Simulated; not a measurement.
# Cohesive energy of some cubic alkali halides

Method: r²SCAN (PAW). References are measured values corrected to a static lattice. The table is a random draw of 6 from 7 solids with such references.

Values in eV/atom.

| solid | reference | r²SCAN | error (eV/atom) |
|---|---|---|---|
| rock-salt LiCl | 3.59 | 3.51 | -0.08 |
| rock-salt NaF | 3.97 | 3.93 | -0.04 |
| CsCl-type CsCl | 3.33 | 3.24 | -0.09 |
| rock-salt KCl | 3.37 | 3.31 | -0.06 |
| rock-salt NaCl | 3.34 | 3.28 | -0.06 |
| rock-salt KF | 3.85 | 3.79 | -0.06 |

Over these 6 solids the mean error is -0.07 eV/atom, the mean absolute error 0.07 eV/atom (median 0.06 eV/atom), and the worst case CsCl-type CsCl at -0.09 eV/atom; the value is below the reference in 6 of 6 cases. Over all 7, from unrounded values, the mean error is -0.06 eV/atom and the mean absolute error 0.06 eV/atom (median 0.06 eV/atom).

All these references are brought to a static lattice.

Spin–orbit coupling is left out, also for the solids with elements from indium on (CsCl-type CsCl); its size isn't shown.

Differences are worked out from the printed values.

Free atoms are spin-polarised, in the lowest state found; at levels without +SOC their spin–orbit coupling is left out. Each level is taken at its own relaxed cell. The program's density-functional and Hartree–Fock values are scalar-relativistic unless marked +SOC, with PAW data made under PBE.

Not in this set, of the alkali halides with a reference value in our tables and a result at some level: 4 for the spin–orbit terms of free Br, In, Sn, Te, I and atoms past barium, a cut that leaves lighter open-shell atoms' terms in the errors; 2 for sources at odds; 2 for no value at r²SCAN (not run, a failed fit, an unstable or unbound cell, or a value held back for tests). These can be a level's best or worst cases. At least 5 more with a reference value are held back for tests. Solids without a released value at any level aren't counted. Layered and molecular crystals are counted apart.

References as tabulated in Mejia-Rodriguez and Trickey (2018), arXiv:1807.09216; Doll and Stoll (1997), arXiv:cond-mat/9707218. Worked out here from the CRC Handbook's enthalpies at 298 K, with a Debye model for the thermal and zero-point parts: CsCl.
